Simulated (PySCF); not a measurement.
**OH (SMILES [OH]) at USVWN5/aug-cc-pVTZ**

What is the vertical doublet–quartet gap of OH at USVWN5/aug-cc-pVTZ? Input form: a Python script.

Program for the calculation: PySCF 2.14.0.

2 further runs of the same task are left out: 2 set aside as unsound or not needed. Runs told in other sessions of the task aren't counted.

**Experimental background.**

The best established values for the free radical concern the A ²Σ⁺–X ²Π transition. Comb-referenced laser-induced fluorescence on a cold molecular beam puts the v = 0 origin of A at 971954529.2 MHz for ¹⁶OH and at 973940524.8 MHz for ¹⁶OD, the latter with errors of 0.021 and 0.062 MHz [1]. These are origins of an effective Hamiltonian written in N². The stretch is softer in A than in X, so zero-point energy lowers the origin by roughly 280 cm⁻¹ in OH and 200 cm⁻¹ in OD relative to the difference between the potential minima.

For OD, a fit to earlier term values gives 32528.873 cm⁻¹, counted from the lowest X level [2]. This is about 42 cm⁻¹ above the beam value because the zero of energy differs.

The rotational constants of A (v = 0) are 508601.5809 ± 0.0053 MHz for OH and 271124.841 ± 0.013 MHz for OD [1]. For X (v = 0), a global fit from earlier work gives 555661.4693 and 296158.6891 MHz [1], while another set based on earlier data has 18.5504 and 9.8831 cm⁻¹ [2]. The two OH values differ by about 0.016 cm⁻¹, probably through the form of the Hamiltonian. The spin-orbit constant of X in OH, also from earlier data, is −139.0746 cm⁻¹ [2].

Hyperfine constants of A (v = 0) come from fits that join the beam lines to earlier splittings. For the proton, b_F is 772.077 ± 0.026 MHz and c is 161.732 ± 0.068 MHz; for the deuteron they are 118.468 ± 0.020 and 24.863 ± 0.056 MHz, with eQq₀ = 0.277 ± 0.026 MHz [1]. The ratios of H to D, near 6.5, are those expected from the nuclear moments.

The D ²Σ⁻ state was measured by vacuum-ultraviolet Fourier-transform absorption in discharges through water vapour and helium. Counted from the lowest X level, its v = 0 and v = 1 origins are 81798.3457 ± 0.0084 and 84361.745 ± 0.033 cm⁻¹ in OH, and 81904.8700 ± 0.0092 and 83813.5024 ± 0.0059 cm⁻¹ in OD [2]. The vibrational intervals are thus 2563.40 and 1908.63 cm⁻¹. In OD, B is 8.22893 ± 0.00045 cm⁻¹ for v = 0 and 8.0568 ± 0.0059 cm⁻¹ for v = 1 [2].

Matrix values are less direct. The OH stretch lies at 3548.5 cm⁻¹ in irradiated, carbon-doped solid argon at 10 K [4]. A harmonic frequency for the free radical should be roughly 190 cm⁻¹ higher, mostly through anharmonicity, with some 20 cm⁻¹ due to the matrix. In solid neon at 7 K, OH from photolysed trace water shows sharp lines at 308 and 283 nm [3], which match the 0–0 and 1–0 bands of A–X.

The most doubtful value for structural comparison is B = 15.201 ± 0.014 cm⁻¹ for D (v = 0) in OH, a locally perturbed level fitted with higher-order terms [2]. It is about two per cent below what mass scaling from OD gives.

Sources

[1] "Precision spectra of $A\, ^2\Sigma^+,v'=0 \leftarrow X\, ^2\Pi_{3/2},v''=0,J''=3/2$ transitions in $^{16}$OH and $^{16}$OD" (2018, arXiv:1805.10194)
[2] "High-resolution one-photon absorption spectroscopy of the $D\,{}^2\Sigma^- \leftarrow X\,{}^2\Pi$ system of radical OH and OD" (2017, arXiv:1709.02509)
[3] "Can neutral and ionized PAHs be carriers of the UV extinction bump and the diffuse interstellar bands?" (2011, arXiv:1108.2972)
[4] "Laboratory experiments on the low temperature formation of carbonaceous grains in the ISM" (2017, arXiv:1710.08445)

The runs below aren't set against these values.

### Step 1. The system as given

The species is OH (2 atoms), meant as a doublet with charge 0. SMILES: `[OH]`. Geometry: relaxed at GFN2-xTB.

Bond lengths: O1–H2 0.963 Å.

### Step 2. A single-point energy at USVWN5/aug-cc-pVTZ

File input.xyz:

```xyz
2

O      0.411770    -0.131830     0.212430
H     -0.411770     0.131830    -0.212430
```

File input.py:

```python
from pyscf import gto, dft

molecule = gto.Mole()
molecule.atom = 'input.xyz'
molecule.spin = 1
molecule.basis = 'aug-cc-pvtz'
molecule.verbose = 3
molecule.max_memory = 1860
molecule.build()

ks = dft.UKS(molecule)
ks.xc = 'svwn'
ks.grids.level = 5
ks.conv_tol = 1e-10
ks.kernel()
if not ks.converged:
    ks = ks.newton().run(ks.mo_coeff, ks.mo_occ)

energy = ks.e_tot
print('E = %.10f Eh' % energy)
```

The run is started by

```console
$ OMP_NUM_THREADS=1 python input.py
```

Log:

```text
converged SCF energy = -75.2001348280748  <S^2> = 0.75224446  2S+1 = 2.0022432
E = -75.2001348281 Eh
```

Wall time 3.6 s (1 thread of Arm Neoverse V1, shared host); peak memory 0.2 GiB.

### Step 3. The quartet, same level

File input.py:

```python
from pyscf import gto, dft

molecule = gto.Mole()
molecule.atom = '''
O      0.778133    -0.249123     0.401435
H     -0.778133     0.249123    -0.401435
'''
molecule.max_memory = 1860
molecule.spin = 3
molecule.verbose = 3
molecule.basis = 'aug-cc-pvtz'
molecule.unit = 'bohr'
molecule.build()

calc0 = dft.UKS(molecule, xc='svwn')
calc0.conv_tol = 1e-10
calc0.grids.level = 5
calc0.kernel()
if not calc0.converged:
    calc0 = calc0.newton().run(calc0.mo_coeff, calc0.mo_occ)

etot = calc0.e_tot
print('E(%s) = %.9f' % ('SVWN5', etot))
```

The run is started by

```console
$ OMP_NUM_THREADS=1 python input.py
```

Log:

```text
WARN: HOMO -0.0257170707836529 >= LUMO -0.368481742217481

WARN: HOMO -0.155676178954625 >= LUMO -0.591975749321719

WARN: HOMO -0.111429354765104 >= LUMO -0.461071785166161

WARN: HOMO -0.10145137171107 >= LUMO -0.438174739336237

WARN: HOMO -0.103942319708038 >= LUMO -0.440444154826008

WARN: HOMO -0.103867181065764 >= LUMO -0.441073501999857

WARN: HOMO -0.103896341387033 >= LUMO -0.441070318747529

WARN: HOMO -0.103892068286886 >= LUMO -0.441068366541692

WARN: HOMO -0.103892214266544 >= LUMO -0.44106829613396

WARN: HOMO -0.103892106231381 >= LUMO -0.441068146780013

converged SCF energy = -74.9125853374715  <S^2> = 3.7521471  2S+1 = 4.0010734
E(SVWN5) = -74.912585337
```

Wall time 3.6 s (1 thread of Arm Neoverse V1, shared host); peak memory 0.2 GiB.

### Step 4. What came out

At USVWN5/aug-cc-pVTZ:

| quantity | value |
| --- | --- |
| doublet: total energy | -75.20013 Eh |
| doublet: dipole moment | 1.65 D |
| doublet: HOMO energy (highest over α and β) | -7.43 eV |
| doublet: LUMO energy (lowest over α and β) | -7.26 eV |
| doublet: ⟨S²⟩ | 0.752 |
| quartet: total energy | -74.91259 Eh |
| quartet: dipole moment | 2.67 D |
| quartet: HOMO energy (highest over α and β) | -2.83 eV |
| quartet: ⟨S²⟩ | 3.752 |
| vertical energy of the quartet above the doublet | 7.825 eV |

What this shows: At this shape the quartet lies 7.82 eV (755 kJ/mol) above the doublet.
